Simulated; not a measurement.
In plane-wave PAW PBE, Na in the bcc (W type) structure (Im-3m) relaxes to a = 4.197 Å.

Electronic character: metallic (no gap).

Measured, for comparison: a (Å) 4.214 [static lattice; 0 K; as given in Daniel Mejia-Rodriguez, S. B. Trickey, Physical review. B. (2018), arXiv:1807.09216] against 4.197. The calculation is for a static lattice.

The PBE relaxation kept the symmetry of its start.

Potentials: the later of the program's two PAW sets.
